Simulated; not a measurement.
**C2HAl (singlet): PBE, r2SCAN, PBE0, B3LYP, wB97M-V, B2PLYP, RPA-PBE over vertical spin and charge gaps, cc-pVTZ**

How well do these functionals follow the top wave-function level for C2HAl (singlet) over vertical spin and charge gaps?

The runs use an electronic-structure code, Gaussian basis; cc-pVTZ, all electrons in the functionals, frozen cores in the correlation of double hybrids and RPA.

Plan: PBE, r2SCAN, PBE0, B3LYP, wB97M-V, B2PLYP, RPA-PBE, at charge 0, singlet; charge 1, doublet.

3 further runs of the same task are left out: 3 set aside as unsound or not needed.

## (1) The system

The geometry is a PBE0/def2-TZVP stationary point (not a proven minimum).

4 atoms, charge 0, spin multiplicity 1.

Atoms are counted from 1 here; the program's logs count them from 0.

Bond lengths: Al1–C3 1.968 Å, C2–C3 1.216 Å, C2–H4 1.067 Å. Angles: C3–C2–H4 180.0°, Al1–C3–C2 180.0°.

No dispersion term is added; wB97M-V holds VV10 nonlocal correlation. B3LYP takes the VWN-RPA correlation.

The geometry shown and the zero of energy belong to the point charge 0, singlet. The yardstick, UCCSD(T), and other wave-function levels (R restricted, U unrestricted, valence and pair active spaces) come from earlier runs.

## (2) PBE, charge 0, singlet

in.yaml

```yaml
crystal:
  periodic: [false, false, false]
  atoms:
    - {symbol: Al, position_ang: [0.000000, 0.000000, 2.350575]}
    - {symbol: C, position_ang: [0.000000, 0.000000, -0.832925]}
    - {symbol: C, position_ang: [0.000000, 0.000000, 0.382775]}
    - {symbol: H, position_ang: [0.000000, 0.000000, -1.900425]}
basis:
  gaussian: {orbitals: cc-pVTZ}
magnetization: {spin_polarized: true, initial_magnetization: 0}
hamiltonian: {xc: {name: PBE}}
output: {orbitals: {seedname: orbitals}}
```

Command:

```
dft run in.yaml --threads 1 --pin off --events-out ev --progress --plain --max-ram 4096MiB --backend cpu
```

Log:

```text
Functional definition: PBE
  name "PBE"
  cite "Perdew, Burke & Ernzerhof, Phys. Rev. Lett. 77, 3865 (1996) doi:10.1103/PhysRevLett.77.3865"
  parent pbe
  parameter kappa = 0.804
  parameter beta = 0.06672455060314922
  exchange = pbe_x(kappa = kappa, mu = beta*pi^2/3)
  correlation = pbe_c(beta = beta)
661 factors; their error is unknown
mean field evaluation 1: about -8671.2416 eV, gradient 3.9e1 eV
mean field evaluation 2: about -8580.3558 eV, gradient 9.9e1 eV
mean field evaluation 4: about -8674.4795 eV, gradient 3.0e1 eV
mean field evaluation 8: about -8679.0168 eV, gradient 1.2e-1 eV
mean field evaluation 16: about -8677.8495 eV, gradient 4.6e0 eV
mean field -8679.01690978 eV, -318.9479885853 hartree, gradient 3.4e-5 eV, S^2 0.000000; 1 other end points of the search recorded, 0 dependent functions left out
reference -8679.01693993 eV, -318.9479896933 hartree; 13, 13 occupied and 95, 95 virtual orbitals, 661 factors
Total energy: -8679.01693993 eV, -318.9479896933 hartree
```

Wall time 1.9 s (1 thread of AMD EPYC 7R13, shared host).

From the report: ⟨S²⟩ of the determinant 0.000 (pure singlet: 0.00).

## (3) PBE, charge 1, doublet

in.yaml: that of step 2 with these lines changed.

```diff
@@ -9,3 +9,4 @@
   gaussian: {orbitals: cc-pVTZ}
-magnetization: {spin_polarized: true, initial_magnetization: 0}
+total_charge: 1
+magnetization: {spin_polarized: true, initial_magnetization: 1}
 hamiltonian: {xc: {name: PBE}}
```

Command:

```
dft run in.yaml --threads 2 --pin off --events-out ev --progress --plain --max-ram 24576MiB --backend cuda --devices 0, --max-vram 18GiB
```

Log:

```text
Functional definition: PBE
  name "PBE"
  cite "Perdew, Burke & Ernzerhof, Phys. Rev. Lett. 77, 3865 (1996) doi:10.1103/PhysRevLett.77.3865"
  parent pbe
  parameter kappa = 0.804
  parameter beta = 0.06672455060314922
  exchange = pbe_x(kappa = kappa, mu = beta*pi^2/3)
  correlation = pbe_c(beta = beta)
661 factors; their error is unknown
mean field evaluation 1: about -8629.4097 eV, gradient 7.3e1 eV
mean field evaluation 2: about -8333.7409 eV, gradient 1.5e2 eV
mean field evaluation 4: about -8659.5196 eV, gradient 3.3e1 eV
mean field evaluation 8: about -8670.5863 eV, gradient 2.6e-1 eV
mean field evaluation 16: about -8670.5752 eV, gradient 1.1e-4 eV
mean field evaluation 32: about -8668.3018 eV, gradient 1.6e-1 eV
mean field -8670.57524916 eV, -318.6377632796 hartree, gradient 2.0e-5 eV, S^2 0.754503; 5 other end points of the search recorded, 0 dependent functions left out
reference -8670.57528688 eV, -318.6377646660 hartree; 13, 12 occupied and 95, 96 virtual orbitals, 661 factors
Total energy: -8670.57528688 eV, -318.6377646660 hartree
```

Wall time 13 s (1 × H100 (card shared with other runs) with 2 threads of AMD EPYC 7R13, shared host); peak host memory 0.78 GiB.

From the report: ⟨S²⟩ of the determinant 0.755 (pure doublet: 0.75).

From charge 0, singlet: +8.442 eV.

## (4) r2SCAN, charge 0, singlet

in.yaml: that of step 3 with these lines changed.

```diff
@@ -9,5 +9,3 @@
   gaussian: {orbitals: cc-pVTZ}
-total_charge: 1
-magnetization: {spin_polarized: true, initial_magnetization: 1}
-hamiltonian: {xc: {name: PBE}}
-output: {orbitals: {seedname: orbitals}}
+magnetization: {spin_polarized: true, initial_magnetization: 0}
+hamiltonian: {xc: {name: r2SCAN}}
```

Command:

```
dft run in.yaml --threads 1 --pin off --events-out ev --progress --plain --max-ram 4096MiB --backend cpu
```

Log:

```text
Functional definition: r2SCAN
  name "r2SCAN"
  cite "Furness, Kaplan, Ning, Perdew & Sun, J. Phys. Chem. Lett. 11, 8208 (2020) doi:10.1021/acs.jpclett.0c02405"
  cite "Furness, Kaplan, Ning, Perdew & Sun, J. Phys. Chem. Lett. 11, 9248 (2020) doi:10.1021/acs.jpclett.0c03077"
  parent r2scan
  parameter k0 = 0.174
  parameter k1 = 0.065
  parameter a1 = 4.9479
  exchange = r2scan_x(k0 = k0, k1 = k1, a1 = a1)
  correlation = r2scan_c
661 factors; their error is unknown
mean field evaluation 1: about -8676.9653 eV, gradient 3.5e1 eV
mean field evaluation 2: about -8611.5215 eV, gradient 9.2e1 eV
mean field evaluation 4: about -8680.4218 eV, gradient 2.4e1 eV
mean field evaluation 8: about -8683.3289 eV, gradient 1.3e-1 eV
mean field evaluation 16: about -8683.3290 eV, gradient 2.0e-4 eV
mean field -8683.32895252 eV, -319.1064532332 hartree, gradient 3.2e-5 eV, S^2 0.000000; 1 other end points of the search recorded, 0 dependent functions left out
reference -8683.32896464 eV, -319.1064536788 hartree; 13, 13 occupied and 95, 95 virtual orbitals, 661 factors
Total energy: -8683.32896464 eV, -319.1064536788 hartree
```

Run time: 5.5 s. Hardware: 1 thread of AMD EPYC 7R13, shared host.

From the report: ⟨S²⟩ of the determinant 0.000 (pure singlet: 0.00).

## (5) r2SCAN, charge 1, doublet

in.yaml: that of step 4 with these lines changed.

```diff
@@ -9,3 +9,4 @@
   gaussian: {orbitals: cc-pVTZ}
-magnetization: {spin_polarized: true, initial_magnetization: 0}
+total_charge: 1
+magnetization: {spin_polarized: true, initial_magnetization: 1}
 hamiltonian: {xc: {name: r2SCAN}}
```

Command:

```
dft run in.yaml --threads 2 --pin off --events-out ev --progress --plain --max-ram 24576MiB --backend cuda --devices 0, --max-vram 18GiB
```

Log:

```text
Functional definition: r2SCAN
  name "r2SCAN"
  cite "Furness, Kaplan, Ning, Perdew & Sun, J. Phys. Chem. Lett. 11, 8208 (2020) doi:10.1021/acs.jpclett.0c02405"
  cite "Furness, Kaplan, Ning, Perdew & Sun, J. Phys. Chem. Lett. 11, 9248 (2020) doi:10.1021/acs.jpclett.0c03077"
  parent r2scan
  parameter k0 = 0.174
  parameter k1 = 0.065
  parameter a1 = 4.9479
  exchange = r2scan_x(k0 = k0, k1 = k1, a1 = a1)
  correlation = r2scan_c
661 factors; their error is unknown
mean field evaluation 1: about -8638.1490 eV, gradient 6.8e1 eV
mean field evaluation 2: about -8385.0321 eV, gradient 1.4e2 eV
mean field evaluation 4: about -8672.1483 eV, gradient 2.0e1 eV
mean field evaluation 8: about -8675.0108 eV, gradient 6.2e-2 eV
mean field evaluation 16: about -8675.0022 eV, gradient 1.1e-3 eV
mean field evaluation 32: about -8671.3821 eV, gradient 2.0e0 eV
mean field -8675.00221199 eV, -318.8004511631 hartree, gradient 7.7e-5 eV, S^2 0.758379; 2 other end points of the search recorded, 0 dependent functions left out
reference -8675.00222641 eV, -318.8004516927 hartree; 13, 12 occupied and 95, 96 virtual orbitals, 661 factors
Total energy: -8675.00222641 eV, -318.8004516927 hartree
```

Run time: 14 s. Hardware: 1 × H100 (card shared with other runs) with 2 threads of AMD EPYC 7R13, shared host; peak host memory 0.79 GiB.

From the report: ⟨S²⟩ of the determinant 0.758 (pure doublet: 0.75).

From charge 0, singlet: +8.327 eV.

## (6) PBE0, charge 0, singlet

in.yaml: that of step 5 with these lines changed.

```diff
@@ -9,4 +9,4 @@
   gaussian: {orbitals: cc-pVTZ}
-total_charge: 1
-magnetization: {spin_polarized: true, initial_magnetization: 1}
-hamiltonian: {xc: {name: r2SCAN}}
+magnetization: {spin_polarized: true, initial_magnetization: 0}
+hamiltonian: {xc: {name: PBE0}}
+output: {orbitals: {seedname: orbitals}}
```

Command:

```
dft run in.yaml --threads 1 --pin off --events-out ev --progress --plain --max-ram 4096MiB --backend cpu
```

Log:

```text
Functional definition: PBE0
  name "PBE0"
  cite "Adamo & Barone, J. Chem. Phys. 110, 6158 (1999) doi:10.1063/1.478522"
  cite "Perdew, Burke & Ernzerhof, Phys. Rev. Lett. 77, 3865 (1996) doi:10.1103/PhysRevLett.77.3865"
  parent pbe
  parameter a = 0.25
  parameter kappa = 0.804
  parameter beta = 0.06672455060314922
  exchange = (1 - a)*pbe_x(kappa = kappa, mu = beta*pi^2/3) + a*exact_x
  correlation = pbe_c(beta = beta)
691 factors; their error is unknown
mean field evaluation 1: about -8674.3183 eV, gradient 3.2e1 eV
mean field evaluation 2: about -8662.7964 eV, gradient 5.2e1 eV
mean field evaluation 4: about -8679.1095 eV, gradient 1.1e1 eV
mean field evaluation 8: about -8679.6596 eV, gradient 2.7e-2 eV
mean field evaluation 16: about -8678.6067 eV, gradient 4.1e0 eV
mean field -8679.67717560 eV, -318.9722529068 hartree, gradient 1.2e-5 eV, S^2 0.000000; 1 other end points of the search recorded, 0 dependent functions left out
reference -8679.67719840 eV, -318.9722537445 hartree; 13, 13 occupied and 95, 95 virtual orbitals, 691 factors
Total energy: -8679.67719840 eV, -318.9722537445 hartree
```

It took 2.6 s on 1 thread of AMD EPYC 7R13, shared host.

From the report: ⟨S²⟩ of the determinant 0.000 (pure singlet: 0.00).

## (7) PBE0, charge 1, doublet

in.yaml: that of step 6 with these lines changed.

```diff
@@ -9,3 +9,4 @@
   gaussian: {orbitals: cc-pVTZ}
-magnetization: {spin_polarized: true, initial_magnetization: 0}
+total_charge: 1
+magnetization: {spin_polarized: true, initial_magnetization: 1}
 hamiltonian: {xc: {name: PBE0}}
```

Command:

```
dft run in.yaml --threads 2 --pin off --events-out ev --progress --plain --max-ram 24576MiB --backend cuda --devices 0, --max-vram 18GiB
```

Log:

```text
Functional definition: PBE0
  name "PBE0"
  cite "Adamo & Barone, J. Chem. Phys. 110, 6158 (1999) doi:10.1063/1.478522"
  cite "Perdew, Burke & Ernzerhof, Phys. Rev. Lett. 77, 3865 (1996) doi:10.1103/PhysRevLett.77.3865"
  parent pbe
  parameter a = 0.25
  parameter kappa = 0.804
  parameter beta = 0.06672455060314922
  exchange = (1 - a)*pbe_x(kappa = kappa, mu = beta*pi^2/3) + a*exact_x
  correlation = pbe_c(beta = beta)
691 factors; their error is unknown
mean field evaluation 1: about -8637.2507 eV, gradient 6.5e1 eV
mean field evaluation 2: about -8398.9051 eV, gradient 1.4e2 eV
mean field evaluation 4: about -8670.7486 eV, gradient 8.2e0 eV
mean field evaluation 8: about -8671.1806 eV, gradient 6.6e-2 eV
mean field evaluation 16: about -8671.1993 eV, gradient 1.5e-4 eV
mean field evaluation 32: about -8667.2458 eV, gradient 1.3e0 eV
mean field -8671.19931751 eV, -318.6606973686 hartree, gradient 6.1e-5 eV, S^2 0.756059; 2 other end points of the search recorded, 0 dependent functions left out
reference -8671.19934589 eV, -318.6606984114 hartree; 13, 12 occupied and 95, 96 virtual orbitals, 691 factors
Total energy: -8671.19934589 eV, -318.6606984114 hartree
```

It took 11 s on 1 × H100 (card shared with other runs) with 2 threads of AMD EPYC 7R13, shared host; peak host memory 0.79 GiB.

From the report: ⟨S²⟩ of the determinant 0.756 (pure doublet: 0.75).

From charge 0, singlet: +8.478 eV.

## (8) B3LYP, charge 0, singlet

in.yaml: that of step 7 with these lines changed.

```diff
@@ -9,5 +9,3 @@
   gaussian: {orbitals: cc-pVTZ}
-total_charge: 1
-magnetization: {spin_polarized: true, initial_magnetization: 1}
-hamiltonian: {xc: {name: PBE0}}
-output: {orbitals: {seedname: orbitals}}
+magnetization: {spin_polarized: true, initial_magnetization: 0}
+hamiltonian: {xc: {name: B3LYP}}
```

Command:

```
dft run in.yaml --threads 1 --pin off --events-out ev --progress --plain --max-ram 4096MiB --backend cpu
```

Log:

```text
Functional definition: B3LYP
  name "B3LYP"
  cite "Stephens, Devlin, Chabalowski & Frisch, J. Phys. Chem. 98, 11623 (1994) doi:10.1021/j100096a001"
  cite "Becke, Phys. Rev. A 38, 3098 (1988) doi:10.1103/PhysRevA.38.3098"
  cite "Lee, Yang & Parr, Phys. Rev. B 37, 785 (1988) doi:10.1103/PhysRevB.37.785"
  cite "Vosko, Wilk & Nusair, Can. J. Phys. 58, 1200 (1980) doi:10.1139/p80-159"
  parameter a0 = 0.2
  parameter ax = 0.72
  parameter ac = 0.81
  exchange = (1 - a0 - ax)*slater_x + ax*b88_x + a0*exact_x
  correlation = (1 - ac)*vwn_rpa_c + ac*lyp_c
673 factors; their error is unknown
mean field evaluation 1: about -8679.9859 eV, gradient 3.5e1 eV
mean field evaluation 2: about -8653.3327 eV, gradient 7.1e1 eV
mean field evaluation 4: about -8684.9897 eV, gradient 1.6e1 eV
mean field evaluation 8: about -8686.2497 eV, gradient 3.7e-2 eV
mean field evaluation 16: about -8685.0124 eV, gradient 4.4e0 eV
mean field -8686.26124602 eV, -319.2142130317 hartree, gradient 1.5e-5 eV, S^2 0.000000; 1 other end points of the search recorded, 0 dependent functions left out
reference -8686.26144189 eV, -319.2142202301 hartree; 13, 13 occupied and 95, 95 virtual orbitals, 673 factors
Total energy: -8686.26144189 eV, -319.2142202301 hartree
```

Wall time 2.6 s (1 thread of AMD EPYC 7R13, shared host).

From the report: ⟨S²⟩ of the determinant 0.000 (pure singlet: 0.00).

## (9) B3LYP, charge 1, doublet

in.yaml: that of step 8 with these lines changed.

```diff
@@ -9,3 +9,4 @@
   gaussian: {orbitals: cc-pVTZ}
-magnetization: {spin_polarized: true, initial_magnetization: 0}
+total_charge: 1
+magnetization: {spin_polarized: true, initial_magnetization: 1}
 hamiltonian: {xc: {name: B3LYP}}
```

Command:

```
dft run in.yaml --threads 2 --pin off --events-out ev --progress --plain --max-ram 24576MiB --backend cuda --devices 0, --max-vram 18GiB
```

Log:

```text
Functional definition: B3LYP
  name "B3LYP"
  cite "Stephens, Devlin, Chabalowski & Frisch, J. Phys. Chem. 98, 11623 (1994) doi:10.1021/j100096a001"
  cite "Becke, Phys. Rev. A 38, 3098 (1988) doi:10.1103/PhysRevA.38.3098"
  cite "Lee, Yang & Parr, Phys. Rev. B 37, 785 (1988) doi:10.1103/PhysRevB.37.785"
  cite "Vosko, Wilk & Nusair, Can. J. Phys. 58, 1200 (1980) doi:10.1139/p80-159"
  parameter a0 = 0.2
  parameter ax = 0.72
  parameter ac = 0.81
  exchange = (1 - a0 - ax)*slater_x + ax*b88_x + a0*exact_x
  correlation = (1 - ac)*vwn_rpa_c + ac*lyp_c
673 factors; their error is unknown
mean field evaluation 1: about -8640.7692 eV, gradient 6.8e1 eV
mean field evaluation 2: about -8379.3157 eV, gradient 1.4e2 eV
mean field evaluation 4: about -8676.6331 eV, gradient 1.3e1 eV
mean field evaluation 8: about -8677.6458 eV, gradient 5.7e-2 eV
mean field evaluation 16: about -8677.6590 eV, gradient 1.1e-4 eV
mean field evaluation 32: about -8673.6510 eV, gradient 1.3e0 eV
mean field -8677.65904404 eV, -318.8980879400 hartree, gradient 3.9e-5 eV, S^2 0.754732; 3 other end points of the search recorded, 0 dependent functions left out
reference -8677.65925701 eV, -318.8980957663 hartree; 13, 12 occupied and 95, 96 virtual orbitals, 673 factors
Total energy: -8677.65925701 eV, -318.8980957663 hartree
```

It took 12 s on 1 × H100 (card shared with other runs) with 2 threads of AMD EPYC 7R13, shared host; peak host memory 0.79 GiB.

From the report: ⟨S²⟩ of the determinant 0.755 (pure doublet: 0.75).

From charge 0, singlet: +8.602 eV.

## (10) wB97M-V, charge 0, singlet

in.yaml: that of step 9 with these lines changed.

```diff
@@ -9,4 +9,4 @@
   gaussian: {orbitals: cc-pVTZ}
-total_charge: 1
-magnetization: {spin_polarized: true, initial_magnetization: 1}
-hamiltonian: {xc: {name: B3LYP}}
+magnetization: {spin_polarized: true, initial_magnetization: 0}
+hamiltonian: {xc: {name: wB97M-V}}
+output: {orbitals: {seedname: orbitals}}
```

Command:

```
dft run in.yaml --threads 1 --pin off --events-out ev --progress --plain --max-ram 4096MiB --backend cpu
```

Log:

```text
Functional definition: wB97M-V
  name "wB97M-V"
  cite "Mardirossian & Head-Gordon, J. Chem. Phys. 144, 214110 (2016) doi:10.1063/1.4952647"
  cite "Becke, J. Chem. Phys. 107, 8554 (1997) doi:10.1063/1.475007"
  cite "Vydrov & Van Voorhis, J. Chem. Phys. 133, 244103 (2010) doi:10.1063/1.3521275"
  # Of w^i u^j: cxij and so on, Table III.
  parameter omega = 0.3/bohr
  parameter cx = 0.15
  parameter cx01 = 1.007
  parameter cx10 = 0.259
  parameter css00 = 0.443
  parameter css04 = -1.437
  parameter css10 = -4.535
  parameter css20 = -3.390
  parameter css43 = 4.278
  parameter cos00 = 1.000
  parameter cos10 = 1.358
  parameter cos20 = 2.924
  parameter cos21 = -8.812
  parameter cos60 = -1.390
  parameter cos61 = 9.142
  parameter b = 6.0
  parameter c = 0.01
  gx(w, u) = 1 - cx + cx01*u + cx10*w
  gss(w, u) = css00 + css04*u^4 + css10*w + css20*w^2 + css43*w^4*u^3
  gos(w, u) = cos00 + cos10*w + (cos20 + cos21*u)*w^2 + (cos60 + cos61*u)*w^6
  exchange = spin_sum(e_x_unif_sr(omega)*gx(b97_w, b97_u_x)) + cx*exact_x_sr(omega) + exact_x_lr(omega)
  correlation = spin_sum(e_c_pw_mod_same_spin*gss(b97_w, b97_u_same))
      + integral(e_c_pw_mod_opposite_spin*gos(b97_w_opposite, b97_u_opposite)) + vv10(b, c)
661 factors; their error is unknown
162 factors; integrals over basis functions are off by at most 6.9e-5 eV
mean field evaluation 1: about -8680.8475 eV, gradient 2.7e1 eV
mean field evaluation 2: about -8682.4745 eV, gradient 2.0e1 eV
mean field evaluation 4: about -8684.4913 eV, gradient 1.9e0 eV
mean field evaluation 8: about -8684.5101 eV, gradient 4.2e-2 eV
mean field evaluation 16: about -8684.5153 eV, gradient 6.5e-5 eV
mean field -8684.51534345 eV, -319.1500522958 hartree, gradient 6.5e-5 eV, S^2 0.000000; 0 other end points of the search recorded, 0 dependent functions left out
reference -8684.51538013 eV, -319.1500536437 hartree; 13, 13 occupied and 95, 95 virtual orbitals, 661 factors
Total energy: -8684.51538013 eV, -319.1500536437 hartree
```

It took 7 s on 1 thread of AMD EPYC 7R13, shared host; peak memory 0.31 GiB.

From the report: ⟨S²⟩ of the determinant 0.000 (pure singlet: 0.00).

## (11) wB97M-V, charge 1, doublet

in.yaml: that of step 10 with these lines changed.

```diff
@@ -9,3 +9,4 @@
   gaussian: {orbitals: cc-pVTZ}
-magnetization: {spin_polarized: true, initial_magnetization: 0}
+total_charge: 1
+magnetization: {spin_polarized: true, initial_magnetization: 1}
 hamiltonian: {xc: {name: wB97M-V}}
```

Command:

```
dft run in.yaml --threads 2 --pin off --events-out ev --progress --plain --max-ram 24576MiB --backend cuda --devices 0, --max-vram 18GiB
```

Log:

```text
Functional definition: wB97M-V
  name "wB97M-V"
  cite "Mardirossian & Head-Gordon, J. Chem. Phys. 144, 214110 (2016) doi:10.1063/1.4952647"
  cite "Becke, J. Chem. Phys. 107, 8554 (1997) doi:10.1063/1.475007"
  cite "Vydrov & Van Voorhis, J. Chem. Phys. 133, 244103 (2010) doi:10.1063/1.3521275"
  # Of w^i u^j: cxij and so on, Table III.
  parameter omega = 0.3/bohr
  parameter cx = 0.15
  parameter cx01 = 1.007
  parameter cx10 = 0.259
  parameter css00 = 0.443
  parameter css04 = -1.437
  parameter css10 = -4.535
  parameter css20 = -3.390
  parameter css43 = 4.278
  parameter cos00 = 1.000
  parameter cos10 = 1.358
  parameter cos20 = 2.924
  parameter cos21 = -8.812
  parameter cos60 = -1.390
  parameter cos61 = 9.142
  parameter b = 6.0
  parameter c = 0.01
  gx(w, u) = 1 - cx + cx01*u + cx10*w
  gss(w, u) = css00 + css04*u^4 + css10*w + css20*w^2 + css43*w^4*u^3
  gos(w, u) = cos00 + cos10*w + (cos20 + cos21*u)*w^2 + (cos60 + cos61*u)*w^6
  exchange = spin_sum(e_x_unif_sr(omega)*gx(b97_w, b97_u_x)) + cx*exact_x_sr(omega) + exact_x_lr(omega)
  correlation = spin_sum(e_c_pw_mod_same_spin*gss(b97_w, b97_u_same))
      + integral(e_c_pw_mod_opposite_spin*gos(b97_w_opposite, b97_u_opposite)) + vv10(b, c)
661 factors; their error is unknown
162 factors; integrals over basis functions are off by at most 6.9e-5 eV
mean field evaluation 1: about -8666.1355 eV, gradient 4.2e1 eV
mean field evaluation 2: about -8648.1116 eV, gradient 6.2e1 eV
mean field evaluation 4: about -8675.5398 eV, gradient 8.0e0 eV
mean field evaluation 8: about -8675.8862 eV, gradient 2.1e-1 eV
mean field evaluation 16: about -8675.8928 eV, gradient 1.1e-3 eV
mean field -8675.89283390 eV, -318.8331809144 hartree, gradient 4.0e-5 eV, S^2 0.753896; 0 other end points of the search recorded, 0 dependent functions left out
reference -8675.89287409 eV, -318.8331823914 hartree; 13, 12 occupied and 95, 96 virtual orbitals, 661 factors
Total energy: -8675.89287409 eV, -318.8331823914 hartree
```

Wall time 10 s (1 × H100 (card shared with other runs) with 2 threads of AMD EPYC 7R13, shared host); peak host memory 0.85 GiB.

From the report: ⟨S²⟩ of the determinant 0.754 (pure doublet: 0.75).

From charge 0, singlet: +8.623 eV.

(Part 1 of 2 ends here.)
